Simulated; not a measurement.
## Property card for Os

Os:
```xyz
2
Lattice="2.7158 0.0000 0.0000 -1.3579 2.3519 0.0000 0.0000 0.0000 4.2898" Properties=species:S:1:pos:R:3 pbc="T T T"
Os     0.0000     1.5680     1.0724
Os     1.3579     0.7840     3.2173
```

Space group P6_3/mmc (No. 194), hcp (Mg type); conventional cell a = 2.7158 Å, b = 2.7158 Å, c = 4.2898 Å, α = 90.00°, β = 90.00°, γ = 120.00°.

Method: plane-wave PAW LDA. Geometry: relaxed at this level of theory. Other levels are named where they apply.

### Cell and energy

```json
{
  "volume_per_atom": "13.70 Å³",
  "density": "23.06 g/cm³"
}
```

### Electronic structure

```json
{
 "electronic_character": "metallic (no gap)",
 "Density of states at the Fermi level": "0.58 states/eV per atom (mean over ±0.08 eV)"
}
```

### Mechanics

```json
{
 "Bulk modulus (Birch–Murnaghan fit)": "4480 kbar",
 "Pressure derivative B′": "4.7",
 "Elastic constants (relaxed ions, GPa)": "C11 = 816, C12 = 253, C13 = 248, C33 = 914, C44 = 283",
 "mechanical_stability": "stable (all eigenvalues of C positive)",
 "hill_bulk_and_shear_moduli": "449 and 289 GPa",
 "Young's modulus": "714 GPa",
 "Poisson's ratio": "0.23",
 "debye_temperature_from_the_elastic_constants": "488 K"
}
```

### Phonons

```json
{
  "highest_zone_centre_frequency": "225 cm⁻¹",
  "zone_centre_stability": "no imaginary mode at Γ"
}
```

Measured values beside these (the calculation is for a static lattice, so differences also hold thermal and zero-point effects unless the basis says static lattice):

| quantity | measured | LDA | basis and source |
|---|---|---|---|
| V (Å³/atom) | 13.85 | 13.70 | static lattice; 0 K; as given in K. Lejaeghere, V. Van Speybroeck, G. Van Oost et al., Critical reviews in solid state and materials sciences (2013), arXiv:1204.2733 |
| B₀ (GPa) | 425 | 448 | static lattice; 0 K; zero-point energy and finite temperature contributions removed; as given in Vázquez-Parga, Fernández-Martínez, Viñes, J. Chem. Theory Comput. (2023), doi:10.1021/acs.jctc.3c00612 |
| C11 (GPa) | 763 | 816 | 0 K or low temperature; 0 K; as given in Zhong-Li Liu, Ya-Dong Wei, Xiao-Dong Xu et al., Computational Materials Science (2023), arXiv:2002.00005 |
| C12 (GPa) | 228 | 253 | 0 K or low temperature; 0 K; as given in Zhong-Li Liu, Ya-Dong Wei, Xiao-Dong Xu et al., Computational Materials Science (2023), arXiv:2002.00005 |
| C13 (GPa) | 218 | 248 | 0 K or low temperature; 0 K; as given in Zhong-Li Liu, Ya-Dong Wei, Xiao-Dong Xu et al., Computational Materials Science (2023), arXiv:2002.00005 |
| C33 (GPa) | 843 | 914 | 0 K or low temperature; 0 K; as given in Zhong-Li Liu, Ya-Dong Wei, Xiao-Dong Xu et al., Computational Materials Science (2023), arXiv:2002.00005 |
| C44 (GPa) | 269 | 283 | 0 K or low temperature; 0 K; as given in Zhong-Li Liu, Ya-Dong Wei, Xiao-Dong Xu et al., Computational Materials Science (2023), arXiv:2002.00005 |

Symmetry was held in the LDA relaxation. No spin polarisation was allowed. As this level gives no gap, shear constants depend on the k-mesh and smearing (Fermi–Dirac, 0.1 eV here). As this level gives no gap, phonon frequencies hold no LO–TO term and depend on the k-mesh and smearing (Fermi–Dirac, 0.1 eV here). Axis ratios of metals converge slowly with the k-mesh, so a and c are less sure than the volume. Spin–orbit coupling is left out wherever it is not named.

Potentials: the earlier of the program's two PAW sets. The files were generated under PBE; for other functionals the program regenerates the frozen cores, and for LDA and PBEsol the local potential too.
